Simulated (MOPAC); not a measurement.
Input for MOPAC: PM3 on C2H4O (SMILES CC=O), a point of a torsion scan.

```
PM3 1SCF PRECISE CHARGE=0 THREADS=1
C2H4O

C     -0.63291193 1    -0.01517370 1    -0.13047559 1
C      0.82988394 1     0.12027505 1     0.14811411 1
O      1.50364018 1     1.07627743 1    -0.10828515 1
H     -1.02067267 1     0.88171027 1    -0.60588317 1
H     -1.15973482 1    -0.19767920 1     0.80446943 1
H     -0.79595369 1    -0.87743497 1    -0.77465324 1
H      1.27018096 1    -0.77421476 1     0.63427421 1
```

It printed:

```
*******************************************************************************
 **                                                                           **
 **                              MOPAC v23.2.5                                **
 **                                                                           **
 *******************************************************************************
 ** MOPAC's Digital Object Identifier: https://doi.org/10.5281/zenodo.6511958 **
 **                                                                           **
 ** Please cite the open-source release paper for use of this MOPAC version:  **
 ** J. E. Moussa and J. J. P. Stewart (2026)                                  **
 ** MOPAC: An open-source semiempirical molecular orbital program             **
 ** J. Open Source Softw., 11(119), 8025, https://doi.org/10.21105/joss.08025 **
 *******************************************************************************

                              PM3 CALCULATION RESULTS

 *******************************************************************************
 *  PM3        - The PM3 Hamiltonian to be used
 *
 *
 *
 *                 CHARGE ON SYSTEM = 0
 *
 *
 *
 *  PRECISE    - TIGHTER CRITERIA TO BE USED
 *  1SCF       - DO 1 SCF AND THEN STOP
 *  THREADS=1  - MULTI-THREADING NOT USED
 *  T=         - A TIME OF 172800.0 SECONDS REQUESTED
 *  DUMP=N     - RESTART FILE WRITTEN EVERY 7200.0 SECONDS REQUESTED
 *******************************************************************************
PM3 1SCF PRECISE CHARGE=0 THREADS=1
 C2H4O

   ATOM   CHEMICAL          X               Y               Z
  NUMBER   SYMBOL      (ANGSTROMS)     (ANGSTROMS)     (ANGSTROMS)

     1       C         -0.63291193  *  -0.01517370  *  -0.13047559  *
     2       C          0.82988394  *   0.12027505  *   0.14811411  *
     3       O          1.50364018  *   1.07627743  *  -0.10828515  *
     4       H         -1.02067267  *   0.88171027  *  -0.60588317  *
     5       H         -1.15973482  *  -0.19767920  *   0.80446943  *
     6       H         -0.79595369  *  -0.87743497  *  -0.77465324  *
     7       H          1.27018096  *  -0.77421476  *   0.63427421  *



          CARTESIAN COORDINATES

    NO.       ATOM           X           Y           Z

     1         C         -0.6329     -0.0152     -0.1305
     2         C          0.8299      0.1203      0.1481
     3         O          1.5036      1.0763     -0.1083
     4         H         -1.0207      0.8817     -0.6059
     5         H         -1.1597     -0.1977      0.8045
     6         H         -0.7960     -0.8774     -0.7747
     7         H          1.2702     -0.7742      0.6343

  H: (PM3): J. J. P. STEWART, J. COMP. CHEM. 10, 209 (1989).
  C: (PM3): J. J. P. STEWART, J. COMP. CHEM. 10, 209 (1989).
  O: (PM3): J. J. P. STEWART, J. COMP. CHEM. 10, 209 (1989).

           Empirical Formula: C2 H4 O  =     7 atoms



      MOLECULAR POINT GROUP   :   Cs


      RHF CALCULATION, NO. OF DOUBLY OCCUPIED LEVELS = 9


 -------------------------------------------------------------------------------
 PM3 1SCF PRECISE CHARGE=0 THREADS=1
 C2H4O



     1SCF WAS SPECIFIED, SO BFGS WAS NOT USED
     SCF FIELD WAS ACHIEVED


                              PM3 CALCULATION
                                                       MOPAC v23.2.5 Linux




          FINAL HEAT OF FORMATION =        -43.52739 KCAL/MOL =    -182.11858 KJ/MOL


          COSMO AREA              =         81.44 SQUARE ANGSTROMS
          COSMO VOLUME            =         63.09 CUBIC ANGSTROMS

          IONIZATION POTENTIAL    =         10.663730 EV
          HOMO LUMO ENERGIES (EV) =        -10.664  0.893
          NO. OF FILLED LEVELS    =          9
          MOLECULAR WEIGHT        =         44.0530         POINT GROUP:  Cs

          MOLECULAR DIMENSIONS (Angstroms)

            Atom       Atom       Distance
            H     5    O     3     3.09025
            H     7    H     4     2.94476
            H     6    O     3     1.67741


          SCF CALCULATIONS        =          1





   ATOM   CHEMICAL          X               Y               Z
  NUMBER   SYMBOL      (ANGSTROMS)     (ANGSTROMS)     (ANGSTROMS)

     1       C         -0.63291193  *  -0.01517370  *  -0.13047559  *
     2       C          0.82988394  *   0.12027505  *   0.14811411  *
     3       O          1.50364018  *   1.07627743  *  -0.10828515  *
     4       H         -1.02067267  *   0.88171027  *  -0.60588317  *
     5       H         -1.15973482  *  -0.19767920  *   0.80446943  *
     6       H         -0.79595369  *  -0.87743497  *  -0.77465324  *
     7       H          1.27018096  *  -0.77421476  *   0.63427421  *

                             CARTESIAN COORDINATES

   1    C       -0.632911930    -0.015173700    -0.130475590
   2    C        0.829883940     0.120275050     0.148114110
   3    O        1.503640180     1.076277430    -0.108285150
   4    H       -1.020672670     0.881710270    -0.605883170
   5    H       -1.159734820    -0.197679200     0.804469430
   6    H       -0.795953690    -0.877434970    -0.774653240
   7    H        1.270180960    -0.774214760     0.634274210


           Empirical Formula: C2 H4 O  =     7 atoms



      MOLECULAR POINT GROUP   :   Cs


                  EIGENVALUES
 -38.59548 -31.15081 -21.08819 -17.25229 -15.94657 -15.52751 -13.65016 -13.15552
 -10.66373   0.89344   2.61045   3.62615   3.97157   3.99591   4.44634   6.88779


              NET ATOMIC CHARGES AND DIPOLE CONTRIBUTIONS

  ATOM NO.   TYPE          CHARGE      No. of ELECS.   s-Pop       p-Pop
    1          C          -0.198431        4.1984     1.14897     3.04946
    2          C           0.280821        3.7192     1.19564     2.52354
    3          O          -0.307587        6.3076     1.85538     4.45221
    4          H           0.067019        0.9330     0.93298
    5          H           0.063991        0.9360     0.93601
    6          H           0.063987        0.9360     0.93601
    7          H           0.030199        0.9698     0.96980
 DIPOLE           X         Y         Z       TOTAL
 POINT-CHG.    -1.244    -1.572     0.390     2.043
 HYBRID        -0.293    -0.294     0.059     0.419
 SUM           -1.538    -1.866     0.449     2.459


          ATOMIC ORBITAL ELECTRON POPULATIONS

     Atom    s        px        py        pz
    1  C   1.14897   0.99179   1.03230   1.02538
    2  C   1.19564   0.88841   0.87736   0.75776
    3  O   1.85538   1.65512   1.40036   1.39673
    4  H   0.93298
    5  H   0.93601
    6  H   0.93601
    7  H   0.96980

 **********************
 *                    *
 * JOB ENDED NORMALLY *
 *                    *
 **********************




 == MOPAC DONE ==
```

The run finished.

Cost: very roughly 0.020 core-seconds.
